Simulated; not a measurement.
# NO+ (singlet): one geometry, many settings at distance N1–O2 = 1.054 Å

Aim: run NO+ (singlet) at one geometry under a spread of methods and options, and see what each costs and gives.

Computed with an electronic-structure code, Gaussian basis. Level: the settings change from run to run.

36 further runs of the same task are left out: 11 for a known fault of the program, 16 that didn't finish, 9 set aside as unsound or not needed. Runs told in other sessions of the task aren't counted.

## 1. The geometry

The geometry derives from a PBE0/def2-TZVP stationary point (not a proven minimum). One bond is set to the value named and the two fragments are kept rigid.

2 atoms, charge 1, spin multiplicity 1.

Atoms are counted from 1 here; the program's logs count them from 0.

Bond lengths: N1–O2 1.054 Å.

## 2. HF/cc-pVTZ

File in.yaml:

```yaml
crystal:
  periodic: [false, false, false]
  atoms:
    - {symbol: N, position_ang: [0.000000, 0.000000, 0.000000]}
    - {symbol: O, position_ang: [0.000000, 0.000000, 1.053700]}
basis:
  gaussian: {orbitals: cc-pVTZ, fitting: {mean_field: def2-universal-jkfit}}
total_charge: 1
magnetization: {spin_polarized: false}
hamiltonian: {xc: hf}
accuracy: high
output: {orbitals: {seedname: orbitals}}
```

On the command line:

```
dft run in.yaml --threads 1 --pin off --events-out ev --progress --plain --max-ram 2393MiB
```

The program printed:

```text
Functional definition: HF
  name "HF"
  cite "Fock, Z. Phys. 61, 126 (1930) doi:10.1007/BF01340294"
  parent pbe
  exchange = exact_x
  correlation = 0
154 factors; integrals over basis functions are off by at most 6.6e-1 eV
mean field evaluation 1: about -3507.6316 eV, gradient 3.5e1 eV
mean field evaluation 2: about -3507.7610 eV, gradient 3.4e1 eV
mean field evaluation 4: about -3509.3752 eV, gradient 4.3e-1 eV
mean field evaluation 8: about -3509.3756 eV, gradient 8.6e-9 eV
mean field -3509.37564048 eV, -128.9671760473 hartree, gradient 8.6e-9 eV, S^2 0.000000; 0 other end points of the search recorded, 0 dependent functions left out
reference -3509.37564048 eV, -128.9671760473 hartree; 7, 7 occupied and 53, 53 virtual orbitals, 154 factors
Total energy: -3509.37564048 eV, -128.9671760473 hartree
```

It took 0.09 s on 1 thread of Arm Neoverse V2, shared host.

## 3. MP2 on UHF/cc-pVDZ

File in.yaml:

```yaml
crystal:
  periodic: [false, false, false]
  atoms:
    - {symbol: N, position_ang: [0.000000, 0.000000, 0.000000]}
    - {symbol: O, position_ang: [0.000000, 0.000000, 1.053700]}
basis:
  gaussian: {orbitals: cc-pVDZ, point_charges: [{charge: -0.50, position_ang: [3.321, -0.767, 0.935]}]}
total_charge: 1
magnetization: {spin_polarized: true, initial_magnetization: 0}
correlation: {method: mp2, electrons: outside_noble_gas}
scf: {lower_state_search: full}
```

Same command.

The program printed:

```text
Functional definition: HF
  name "HF"
  cite "Fock, Z. Phys. 61, 126 (1930) doi:10.1007/BF01340294"
  parent pbe
  exchange = exact_x
  correlation = 0
267 factors; integrals over basis functions are off by at most 6.6e-4 eV
mean field evaluation 1: about -3508.8016 eV, gradient 2.2e1 eV
mean field evaluation 2: about -3508.8065 eV, gradient 2.2e1 eV
mean field evaluation 4: about -3510.4102 eV, gradient 1.1e0 eV
mean field evaluation 8: about -3510.4168 eV, gradient 1.1e-4 eV
mean field evaluation 16: about -3509.9573 eV, gradient 2.7e0 eV
mean field -3510.41682088 eV, -129.0054387213 hartree, gradient 2.5e-6 eV, S^2 0.000000; 2 other end points of the search recorded, 0 dependent functions left out
2 core orbitals not correlated: weight in the atoms' cores, before any rotation towards them, 1.000 or more for the frozen orbitals, at most 0.000 for the correlated occupied ones
reference -3510.41682088 eV, -129.0054387213 hartree; 5, 5 occupied and 21, 21 virtual orbitals, 267 factors
second order -9.08793830 eV of doubles, -0.00000000 eV of singles
Total energy: -3519.50475918 eV, -129.3394142937 hartree
```

Wall time 0.12 s (1 thread of Arm Neoverse V2, shared host).

From the report: ⟨S²⟩ of the determinant 0.000 (pure singlet: 0.00).

## 4. CASCI(4,7)/6-31G

File in.yaml:

```yaml
crystal:
  periodic: [false, false, false]
  atoms:
    - {symbol: N, position_ang: [0.000000, 0.000000, 0.000000]}
    - {symbol: O, position_ang: [0.000000, 0.000000, 1.053700]}
basis:
  gaussian: {orbitals: 6-31G}
total_charge: 1
hamiltonian: {pseudopotentials: {relativity: scalar}}
correlation: {active_space: {window: {electrons: 4, orbitals: 7}, fixed_orbitals: true, states: [{multiplicity: 1, weights: [1, 0.5, 1, 0.5]}], root: 3}}
scf: {lower_state_search: off}
output: {forces: true}
```

The command is unchanged.

The program printed:

```text
Functional definition: HF
  name "HF"
  cite "Fock, Z. Phys. 61, 126 (1930) doi:10.1007/BF01340294"
  parent pbe
  exchange = exact_x
  correlation = 0
these checks for a lower state are left out or cut short: starts, cluster_reference, orbital_swaps, neighbouring_geometries, increment
337 factors; integrals over basis functions are off by at most 5.0e-8 eV
mean field evaluation 1: about -3505.0743 eV, gradient 3.3e1 eV
mean field evaluation 2: about -3505.1137 eV, gradient 3.3e1 eV
mean field evaluation 4: about -3506.9424 eV, gradient 1.2e0 eV
mean field evaluation 8: about -3506.9468 eV, gradient 7.5e-4 eV
mean field -3506.94680586 eV, -128.8779180214 hartree, gradient 7.0e-7 eV, S^2 0.000000; 0 other end points of the search recorded, 0 dependent functions left out
reference -3506.94680586 eV, -128.8779180214 hartree; 7, 7 occupied and 11, 11 virtual orbitals, 337 factors
state -3508.09802818 eV, -128.9202246615 hartree
state -3498.05383263 eV, -128.5511072832 hartree
state -3497.86449810 eV, -128.5441493676 hartree
state -3497.24961377 eV, -128.5215527852 hartree
the calculation of the forces begins
WARN: the results are in doubt because the space or a class takes a part of the degenerate orbitals at -31.9030 eV
Total energy: -3497.24961377 eV, -128.5215527852 hartree
Relativity: scalar
Atom 0 at     0.000000     0.000000     0.000000 Å, force     0.000000     0.000000   -17.350891 eV/Å
Atom 1 at     0.000000     0.000000     1.053700 Å, force    -0.000000    -0.000000    17.350891 eV/Å
Dipole moment:    -0.000000    -0.000000    -0.339937 e Å
In doubt: the space or a class takes a part of the degenerate orbitals at -31.9030 eV
Checks for a lower state left out: starts, cluster_reference, orbital_swaps, neighbouring_geometries, increment
```

Run time: 0.15 s. Hardware: 1 thread of Arm Neoverse V2, shared host.

From the report: 113 determinants; active occupations (of the averaged states) 1.65, 1.62, 0.50, 0.22, 0.00, 0.00, 0.00. The program marks this result as in doubt; its last lines say why.

## 5. CCSDT(Q)/B on UHF/STO-3G

File in.yaml:

```yaml
crystal:
  periodic: [false, false, false]
  atoms:
    - {symbol: N, position_ang: [0.000000, 0.000000, 0.000000]}
    - {symbol: O, position_ang: [0.000000, 0.000000, 1.053700]}
basis:
  gaussian: {orbitals: STO-3G}
total_charge: 1
magnetization: {spin_polarized: true, initial_magnetization: 0}
correlation: {method: ccsdt_q_b, electrons: outside_noble_gas}
scf: {lower_state_search: off}
```

The command is unchanged.

The program printed:

```text
Functional definition: HF
  name "HF"
  cite "Fock, Z. Phys. 61, 126 (1930) doi:10.1007/BF01340294"
  parent pbe
  exchange = exact_x
  correlation = 0
these checks for a lower state are left out or cut short: stability, starts, cluster_reference, orbital_swaps, neighbouring_geometries, increment
149 factors; integrals over basis functions are off by at most 5.1e-8 eV
mean field evaluation 1: about -3459.8857 eV, gradient 1.4e1 eV
mean field evaluation 2: about -3459.8945 eV, gradient 1.4e1 eV
mean field evaluation 4: about -3460.7549 eV, gradient 4.8e-1 eV
mean field evaluation 8: about -3460.7554 eV, gradient 9.0e-7 eV
mean field -3460.75537985 eV, -127.1804144254 hartree, gradient 7.7e-7 eV, S^2 0.000000; 0 other end points of the search recorded, 0 dependent functions left out
2 core orbitals not correlated: weight in the atoms' cores, before any rotation towards them, 1.000 or more for the frozen orbitals, at most 0.000 for the correlated occupied ones
reference -3460.75537985 eV, -127.1804144254 hartree; 5, 5 occupied and 3, 3 virtual orbitals, 149 factors
second order -4.45455021 eV of doubles, -0.00000000 eV of singles
cycle   1  -4.16505773 eV  change    2.9e-1 eV  update   8.3e-2
cycle   2  -4.39002485 eV  change   -2.2e-1 eV  update   4.3e-2
cycle   3  -4.51997313 eV  change   -1.3e-1 eV  update   1.3e-2
cycle   4  -4.51607732 eV  change    3.9e-3 eV  update   3.7e-3
cycle   5  -4.51584163 eV  change    2.4e-4 eV  update   9.4e-4
cycle   6  -4.51614721 eV  change   -3.1e-4 eV  update   2.2e-4
cycle   7  -4.51589136 eV  change    2.6e-4 eV  update   7.6e-5
cycle   8  -4.51588556 eV  change    5.8e-6 eV  update   8.7e-6
cycle   9  -4.51588715 eV  change   -1.6e-6 eV  update   2.0e-6
cycle  10  -4.51588551 eV  change    1.6e-6 eV  update   5.7e-7
cycle  11  -4.51588485 eV  change    6.6e-7 eV  update   1.7e-7
perturbative correction -0.03130181 eV, -0.0011503204 hartree
Total energy: -3465.30256651 eV, -127.3475204530 hartree
Checks for a lower state left out: stability, starts, cluster_reference, orbital_swaps, neighbouring_geometries, increment
```

It took 1.4 s on 1 thread of Arm Neoverse V2, shared host.

From the report: ⟨S²⟩ of the determinant 0.000 (pure singlet: 0.00); correlation -4.5472 eV; T1 0.010; largest double amplitude 0.13.

## 6. CCSDT(Q) on UHF/6-31G

File in.yaml:

```yaml
crystal:
  periodic: [false, false, false]
  atoms:
    - {symbol: N, position_ang: [0.000000, 0.000000, 0.000000]}
    - {symbol: O, position_ang: [0.000000, 0.000000, 1.053700]}
basis:
  gaussian: {orbitals: 6-31G}
total_charge: 1
magnetization: {spin_polarized: true, initial_magnetization: 0}
correlation: {method: ccsdt_q, electrons: outside_noble_gas, diis_vectors: 1}
accuracy: high
```

The command is unchanged.

The program printed:

```text
Functional definition: HF
  name "HF"
  cite "Fock, Z. Phys. 61, 126 (1930) doi:10.1007/BF01340294"
  parent pbe
  exchange = exact_x
  correlation = 0
351 factors; integrals over basis functions are off by at most 3.5e-9 eV
mean field evaluation 1: about -3502.9900 eV, gradient 2.4e1 eV
mean field evaluation 2: about -3503.0295 eV, gradient 2.3e1 eV
mean field evaluation 4: about -3504.8557 eV, gradient 8.6e-1 eV
mean field evaluation 8: about -3504.8600 eV, gradient 5.2e-4 eV
mean field evaluation 16: about -3502.5070 eV, gradient 2.7e1 eV
mean field -3504.85998744 eV, -128.8012288590 hartree, gradient 1.8e-8 eV, S^2 0.000000; 2 other end points of the search recorded, 0 dependent functions left out
2 core orbitals not correlated: weight in the atoms' cores, before any rotation towards them, 1.000 or more for the frozen orbitals, at most 0.000 for the correlated occupied ones
reference -3504.85998744 eV, -128.8012288590 hartree; 5, 5 occupied and 11, 11 virtual orbitals, 351 factors
second order -7.21867495 eV of doubles, -0.00000000 eV of singles
cycle   1  -6.20033582 eV  change     1.0e0 eV  update   1.2e-1
cycle   2  -6.74267113 eV  change   -5.4e-1 eV  update   7.3e-2
cycle   3  -6.88306457 eV  change   -1.4e-1 eV  update   1.7e-2
cycle   4  -6.93891358 eV  change   -5.6e-2 eV  update   8.2e-3
cycle   5  -6.96148859 eV  change   -2.3e-2 eV  update   3.3e-3
cycle   6  -6.96112482 eV  change    3.6e-4 eV  update   1.4e-3
cycle   7  -6.96158269 eV  change   -4.6e-4 eV  update   8.0e-4
cycle   8  -6.96336540 eV  change   -1.8e-3 eV  update   4.5e-4
cycle   9  -6.96329834 eV  change    6.7e-5 eV  update   2.7e-4
cycle  10  -6.96401444 eV  change   -7.2e-4 eV  update   1.4e-4
cycle  11  -6.96395397 eV  change    6.0e-5 eV  update   8.9e-5
cycle  12  -6.96416986 eV  change   -2.2e-4 eV  update   5.0e-5
cycle  13  -6.96414815 eV  change    2.2e-5 eV  update   3.0e-5
cycle  14  -6.96423174 eV  change   -8.4e-5 eV  update   1.6e-5
cycle  15  -6.96422513 eV  change    6.6e-6 eV  update   9.8e-6
cycle  16  -6.96424755 eV  change   -2.2e-5 eV  update   5.4e-6
cycle  17  -6.96424478 eV  change    2.8e-6 eV  update   3.1e-6
cycle  18  -6.96425338 eV  change   -8.6e-6 eV  update   1.6e-6
cycle  19  -6.96425270 eV  change    6.8e-7 eV  update   9.6e-7
cycle  20  -6.96425489 eV  change   -2.2e-6 eV  update   5.1e-7
cycle  21  -6.96425449 eV  change    4.0e-7 eV  update   2.9e-7
cycle  22  -6.96425516 eV  change   -6.6e-7 eV  update   1.4e-7
cycle  23  -6.96425511 eV  change    4.3e-8 eV  update   8.0e-8
cycle  24  -6.96425526 eV  change   -1.5e-7 eV  update   4.2e-8
cycle  25  -6.96425527 eV  change   -2.5e-9 eV  update   3.5e-8
cycle  26  -6.96425534 eV  change   -7.1e-8 eV  update   1.9e-8
cycle  27  -6.96425532 eV  change    1.7e-8 eV  update   1.0e-8
cycle  28  -6.96425534 eV  change   -2.4e-8 eV  update   5.6e-9
cycle  29  -6.96425534 eV  change    1.9e-9 eV  update   3.5e-9
cycle  30  -6.96425535 eV  change   -8.8e-9 eV  update   2.0e-9
cycle  31  -6.96425535 eV  change    2.2e-9 eV  update   1.2e-9
cycle  32  -6.96425535 eV  change   -3.2e-9 eV  update  6.8e-10
cycle  33  -6.96425535 eV  change   2.4e-10 eV  update  4.1e-10
perturbative correction -0.05343631 eV, -0.0019637480 hartree
Total energy: -3511.87767910 eV, -129.0591242706 hartree
```

Run time: 3 s. Hardware: 1 thread of Arm Neoverse V2, shared host.

From the report: ⟨S²⟩ of the determinant 0.000 (pure singlet: 0.00); correlation -7.0177 eV; T1 0.015; largest double amplitude 0.12.

(Continued in part 2 of 2.)
